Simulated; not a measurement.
## GeS, first-principles data

GeS:
```
CELL_PARAMETERS angstrom
      8.47541     0.00000     0.00000
      0.00000     3.59753     0.00000
      0.00000     0.00000     5.62417
ATOMIC_POSITIONS crystal
  Ge 0.36668 0.25000 0.83620
  Ge 0.86668 0.25000 0.66380
  Ge 0.63332 0.75000 0.16380
  Ge 0.13332 0.75000 0.33620
  S  0.82079 0.25000 0.09705
  S  0.32079 0.25000 0.40295
  S  0.17921 0.75000 0.90295
  S  0.67921 0.75000 0.59705
```

Space group Pnma (No. 62); conventional cell a = 8.475 Å, b = 3.598 Å, c = 5.624 Å, α = β = γ = 90.00°.

Method: DFT-HSE06 with PAW potentials. The cell and atoms are relaxed at this level. Other levels are named where they apply.

Cell and energy:

```yaml
volume_per_atom: 21.44 Å³
density: 4.05 g/cm³
```

Electronic structure:

```yaml
band_gap: 1.23 eV (indirect)
valence_band_maximum: on the Γ–Z line, 20 % of the way from Γ (k = 0.000, 0.000, -0.102 in fractions of the reciprocal vectors)
conduction_band_minimum: at T (k = 0.000, 0.500, 0.500 in fractions of the reciprocal vectors)
smallest_direct_gap_on_the_standard_path: 1.62 eV
Gap with spin–orbit coupling: 1.22 eV (at the special points and the edges found without it)
```

Mechanics:

```yaml
Bulk modulus (Birch–Murnaghan fit): 15.6 GPa
Pressure derivative B′: 12.2
```

Charges:

```yaml
bader_charges: Ge +0.91, S -0.91 e
```

Measured values beside these (the calculation is for a static lattice, so differences also hold thermal and zero-point effects unless the basis says static lattice):

```tsv
quantity	measured	HSE06	basis and source
gap (eV)	1.65	1.23 (1.22 with spin–orbit coupling)	room temperature; as given in M. J. van Setten, M. Giantomassi, X. Gonze et al., Physical review. B. (2017), arXiv:1709.07349
```

The HSE06 relaxation kept the symmetry of its start. The volume moved by 54 % from the start of the relaxation. The hybrid was solved on a coarse mesh, the path and, where they were found, the r²SCAN edge points; its band edges are the extreme levels among these. Spin–orbit coupling is left out wherever it is not named.

Potentials: the later of the program's two PAW sets.
